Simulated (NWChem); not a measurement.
# TDA-B3LYP/def2-TZVP run of CO (carbon monoxide)

We compute the excited states of CO (carbon monoxide). 

The calculation is run with NWChem 7.3.0.

**Measured values to compare with.**

From NIST CCCBDB, for the gas: dipole moment 0.11 D.

The results are compared with them further down.

**1. The structure to begin with**

CO has 2 atoms, charge 0, and is taken as a singlet. SMILES: `[C-]#[O+]`. The shape is that of a PBE0-D4/def2-TZVP optimisation.

Bond lengths: C1–O2 1.123 Å.

**2. The vertical excitations at TDA-B3LYP/def2-TZVP**

co.nw

```
start co
memory 2200 mb

geometry noautosym nocenter noautoz
 C      0.479900    -0.155100     0.247200
 O     -0.479900     0.155100    -0.247200
end

basis "ao basis" spherical bse
 * library def2-TZVP
end

dft
 xc b3lyp
 grid fine
 convergence energy 1e-08
 maxiter 100
 mulliken
 noprint "final vectors analysis"
end

tddft
 cis
 nroots 8
 notriplet
end

task tddft energy
```

The run is started by

```bash
$ nwchem co.nw > co.out
```

What it wrote:

```text
[...]
          Wavefunction type:  closed shell.
          No. of atoms     :     2
          No. of electrons :    14
[...]
          Charge           :     0
          Spin multiplicity:     1
[...]
          AO basis - number of functions:    62
[...]
              XC Information
              --------------
                         B3LYP Method XC Potential
                     Hartree-Fock (Exact) Exchange  0.200
                        Slater Exchange Functional  0.800 local
                    Becke 1988 Exchange Functional  0.720 non-local
              Lee-Yang-Parr Correlation Functional  0.810
                  VWN I RPA Correlation Functional  0.190 local
[...]
 d= 0,ls=0.0,diis     1   -113.3114858890 -1.36D+02  1.16D-02  5.29D-01     0.4
[...]
 d= 0,ls=0.0,diis     7   -113.3625201445 -9.38D-09  2.91D-07  1.41D-09     1.9
         Total DFT energy =     -113.362520144455
      One electron energy =     -198.569364262640
           Coulomb energy =       76.500597158678
    Exchange-Corr. energy =      -13.905537971547
 Nuclear repulsion energy =       22.611784931054
[...]
      Total Density - Mulliken Population Analysis
     ---------------------------------------------
    Atom       Charge   Shell Charges
 -----------   ------   -------------------------------------------------------
    1 C    6     6.01   0.86  1.11  0.66  0.82  0.42  1.07  0.78  0.17  0.04  0.07  0.01
    2 O    8     7.99   0.79  1.18  0.63  0.88  0.28  1.90  1.69  0.61  0.01  0.02  0.00
[...]
  Root   1 singlet a              0.320425711 a.u.                8.7192 eV
[...]
     Dipole Oscillator Strength                    0.1110007676
[...]
     Total Oscillator Strength                     0.1110064463
[...]
  Root   2 singlet a              0.320425711 a.u.                8.7192 eV
[...]
  Root   5 singlet a              0.373642571 a.u.               10.1673 eV
[...]
  Root   6 singlet a              0.457966601 a.u.               12.4619 eV
[...]
  Root   7 singlet a              0.512111228 a.u.               13.9353 eV
[...]
     Dipole Oscillator Strength                    0.1967440905
[...]
     Total Oscillator Strength                     0.1967448932
[...]
  Root   8 singlet a              0.512111231 a.u.               13.9353 eV
[...]
     Dipole Oscillator Strength                    0.1966254148
[...]
     Total Oscillator Strength                     0.1966262175
[...]
```

Run time: 26 s. Hardware: 1 thread of Intel Xeon Platinum 8488C (Sapphire Rapids), shared host; peak memory 0.11 GiB.

The roots found:

```
excited state  energy (eV)  strength      label
            1        8.719    0.1110  singlet a
            2        8.719    0.1110  singlet a
            3        9.856    0.0000  singlet a
            4       10.167    0.0000  singlet a
            5       10.167    0.0000  singlet a
            6       12.462    0.0362  singlet a
            7       13.935    0.1967  singlet a
            8       13.935    0.1966  singlet a
```

**3. Results**

Level: TDA-B3LYP/def2-TZVP.

| quantity | value |
| --- | --- |
| ground-state or mean-field energy | -113.36252 Eh |
| dipole moment (of the density that the program reports) | 0.11 D |
| lowest singlet excitation energy | 8.72 eV |

What this shows: The measured dipole moment is 0.11 D (NIST CCCBDB); the computed value is within 0.01 D.
